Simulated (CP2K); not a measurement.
**C2H4O (SMILES C1CO1): GFN2-xTB**

Aim: the vertical ionisation energy of C2H4O at GFN2-xTB, from 2 runs. 

The results are computed with CP2K 2026.2.

4 further runs of the same task are left out: 4 that didn't finish.

**Experimental background.**

Oxirane is a three-membered ring of two CH$_2$ groups bridged by oxygen, with $C_{2v}$ symmetry; its $b$ axis is the twofold axis through the oxygen atom, its $a$ axis runs along the C–C direction, and its $c$ axis is normal to the ring [3]. The ground-state rotational constants of the main isotopologue, from millimetre and submillimetre spectra of the room-temperature gas, are $A = 25483.86273(9)$, $B = 22120.87303(7)$ and $C = 14097.82581(8)$ MHz in the A reduction, representation I$^r$ [1]. Figures in parentheses are one standard deviation in the last digits, here and below.

The same reduction and representation serve for two rarer species observed in natural abundance. With one $^{13}$C the constants are $A = 25291.99778(17)$, $B = 21597.97459(13)$ and $C = 13825.77925(14)$ MHz; with $^{18}$O they are $A = 23992.43450(20)$, $B = 22121.17197(14)$ and $C = 13628.24006(9)$ MHz [1]. Because oxygen lies on the $b$ axis, its substitution lowers $A$ and $C$ but leaves $B$ within 0.3 MHz of the main species.

Deuterated samples were synthesized, and their constants are given in the S reduction, representation III$^l$. For c-C$_2$H$_3$DO they are $A = 24252.67022(4)$, $B = 19905.49384(4)$ and $C = 13327.59208(5)$ MHz [2]. For c-CD$_2$CH$_2$O, with both deuterium atoms on one carbon, they are $A = 23062.78667(4)$, $B = 18013.45132(3)$ and $C = 12727.73591(3)$ MHz [3]. For the main species, changing the reduction or representation moves the constants by up to a few hundredths of a megahertz [1], far more than the fit uncertainties, so the convention has to be matched before the last digits are compared.

All these constants include zero-point vibration, which typically places them below the values for the static equilibrium structure by something of the order of 1%.

The dipole moment of the main isotopologue lies along $b$ and is 1.90 D [1][2][3]. All three papers take it from one earlier measurement, raised by 0.02 D to follow a newer reference value for the dipole of OCS.

Sources

[1] "Rotational spectroscopy of isotopic oxirane, $c$-C$_2$H$_4$O" (2022, arXiv:2201.09266)
[2] "Rotational spectroscopy of mono-deuterated oxirane ($c$-C$_2$H$_3$DO) and its detection towards IRAS 16293$-$2422 B" (2022, arXiv:2209.01414)
[3] "Rotational spectroscopy of oxirane-\textit{2,2}-$d_2$, $c$-CD$_2$CH$_2$O, and its tentative detection toward IRAS 16293$-$2422~B" (2023, arXiv:2304.12045)

The runs below aren't set against these values.

## 1. The molecule

C2H4O: 7 atoms, total charge 0, spin state singlet. SMILES: `C1CO1`. The shape is that of a PBE0-D4/def2-TZVP optimisation.

Bond lengths: C1–C2 1.458 Å, C1–O3 1.416 Å, C2–O3 1.416 Å, C1–H4 1.087 Å, C1–H5 1.087 Å, C2–H6 1.087 Å, C2–H7 1.087 Å. Some angles: C1–C2–O3 59.0°, C2–C1–O3 59.0°, C1–O3–C2 62.0°, C1–C2–H6 119.5°, C1–C2–H7 119.5°, O3–C2–H6 115.3°, O3–C2–H7 115.3°, C2–C1–H4 119.5°, C2–C1–H5 119.5°, O3–C1–H4 115.3°.

## 2. The energy at GFN2-xTB

Input file qs.inp:

```
&global
  project qs
  run_type ENERGY
  print_level MEDIUM
&end global

&force_eval
  method QS
  &dft
    &qs
      method XTB
      eps_default 1.0E-10
      &xtb
        gfn_type TBLITE
        &tblite
          method GFN2
        &end tblite
        check_atomic_charges F
      &end xtb
    &end qs
    &poisson
      periodic NONE
      poisson_solver ANALYTIC
    &end poisson
    &scf
      scf_guess ATOMIC
      eps_scf 1.0E-07
      max_scf 150
      added_mos 2
      &diagonalization
        algorithm STANDARD
      &end diagonalization
      &mixing
        method DIRECT_P_MIXING
        alpha 0.4
      &end mixing
    &end scf
    &print
      &moments
        periodic F
        reference COM
        max_moment 1
      &end moments
      &mo ON
        energies T
        occupation_numbers T
        ndigits 6
        &each
          qs_scf 0
        &end each
        add_last NUMERIC
      &end mo
      &hirshfeld OFF
      &end hirshfeld
    &end print
  &end dft
  &subsys
    &cell
      abc 14.9 13.8 14.7
      periodic NONE
    &end cell
    &coord
      UNIT bohr
      C     -1.1423394    -0.5157063    -0.5739098
      C      1.2283220     0.3102930     0.5612487
      O     -0.6423179     2.0798326    -0.1630834
      H     -1.1701184    -1.1049229    -2.5414927
      H     -2.6047985    -1.3286664     0.6177515
      H      1.5061117     0.1035570     2.5860902
      H      2.9407918     0.3273006    -0.5731539
    &end coord
    &topology
      &center_coordinates
      &end center_coordinates
    &end topology
  &end subsys
&end force_eval
```

On the command line:

```bash
$ OMP_NUM_THREADS=1 cp2k.psmp -i qs.inp -o qs.out
```

Standard output:

```text
CP2K| version string:                                       CP2K version 2026.2
[...]
 GLOBAL| Method name                                                        CP2K
[...]
 GLOBAL| Run type                                                         ENERGY
[...]
                             - Atoms:                                          7
[...]
                             - Spherical basis functions:                     16
[...]
 Number of electrons:                                                         18
[...]
  *** SCF run converged in    12 steps ***
[...]
  Fermi energy:                                                -0.12879265906526
[...]
 TB_DIPOLE| Moment [Debye]          0.62549164      -1.99219501       0.14300193
 TB_DIPOLE| Derivative [a.u.]       0.00000000       0.00000000       0.00000000
[...]
 ENERGY| Total FORCE_EVAL ( QS ) energy [hartree]            -10.346034546056901
[...]
```

It took 0.2 s on 1 thread of Arm Neoverse V2, shared host.

## 3. The doublet cation at the same level

Input file run.inp:

```
&GLOBAL
    PROJECT run
    RUN_TYPE ENERGY
    PRINT_LEVEL MEDIUM
&END

&FORCE_EVAL
    METHOD QS
    &DFT
        CHARGE 1
        MULTIPLICITY 2
        UNRESTRICTED_KOHN_SHAM T
        &QS
            METHOD XTB
            EPS_DEFAULT 1.0E-10
            &XTB
                GFN_TYPE TBLITE
                &TBLITE
                    METHOD GFN2
                &END
                CHECK_ATOMIC_CHARGES F
            &END
        &END
        &POISSON
            PERIODIC NONE
            POISSON_SOLVER ANALYTIC
        &END
        &SCF
            SCF_GUESS ATOMIC
            EPS_SCF 1.0E-07
            MAX_SCF 150
            ADDED_MOS 4
            &DIAGONALIZATION
                ALGORITHM STANDARD
            &END
            &MIXING
                METHOD DIRECT_P_MIXING
                ALPHA 0.4
            &END
            &SMEAR ON
                METHOD FERMI_DIRAC
                ELECTRONIC_TEMPERATURE [K] 300
                FIXED_MAGNETIC_MOMENT 1.0
            &END
        &END
        &PRINT
            &MOMENTS
                PERIODIC F
                REFERENCE COM
                MAX_MOMENT 1
            &END
            &MO ON
                ENERGIES T
                OCCUPATION_NUMBERS T
                NDIGITS 6
                &EACH
                    QS_SCF 0
                &END
                ADD_LAST NUMERIC
            &END
            &HIRSHFELD OFF
            &END
        &END
    &END
    &SUBSYS
        &CELL
            ABC 14.9 13.8 14.7
            PERIODIC NONE
        &END
        &COORD
            UNIT bohr
            C     -1.1423394    -0.5157063    -0.5739098
            C      1.2283220     0.3102930     0.5612487
            O     -0.6423179     2.0798326    -0.1630834
            H     -1.1701184    -1.1049229    -2.5414927
            H     -2.6047985    -1.3286664     0.6177515
            H      1.5061117     0.1035570     2.5860902
            H      2.9407918     0.3273006    -0.5731539
        &END
        &TOPOLOGY
            &CENTER_COORDINATES
            &END
        &END
    &END
&END
```

On the command line:

```bash
$ OMP_NUM_THREADS=1 cp2k.psmp -i run.inp -o run.out
```

Standard output:

```text
CP2K| version string:                                       CP2K version 2026.2
[...]
 GLOBAL| Method name                                                        CP2K
[...]
 GLOBAL| Run type                                                         ENERGY
[...]
                             - Atoms:                                          7
[...]
                             - Spherical basis functions:                     16
[...]
 Number of electrons:                                                          9
[...]
  *** SCF run converged in    14 steps ***
[...]
  Fermi energy:                                                -0.57236489085640
[...]
 TB_DIPOLE| Moment [Debye]          0.81179690      -2.58426049       0.18587990
 TB_DIPOLE| Derivative [a.u.]       0.00000000       0.00000000       0.00000000
[...]
 ENERGY| Total FORCE_EVAL ( QS ) energy [hartree]             -9.778639266276132
[...]
```

Run time: 0.22 s. Hardware: 1 thread of Arm Neoverse V2, shared host.

## 4. What came out

Level: GFN2-xTB.

| quantity | value |
| --- | --- |
| singlet C2H4O: total energy | -10.34603 Eh |
| singlet C2H4O: dipole moment (from atomic charges alone) | 2.09 D |
| singlet C2H4O: HOMO energy | -11.51 eV |
| singlet C2H4O: LUMO energy | -2.61 eV |
| singlet C2H4O: HOMO–LUMO gap | 8.90 eV |
| doublet cation: total energy | -9.77864 Eh |
| doublet cation: HOMO energy (highest over α and β) | -19.89 eV |
| doublet cation: LUMO energy (lowest over α and β) | -19.30 eV |
| vertical ionisation energy (to the doublet cation) | 15.440 eV |

**Reading.** The vertical ionisation energy comes to 15.44 eV (356 kcal/mol). No empirical shift is applied, and without it xTB methods put this difference several eV too high. The dipole (singlet C2H4O) comes from point charges on the atoms alone, without atomic dipoles, so it is partial.
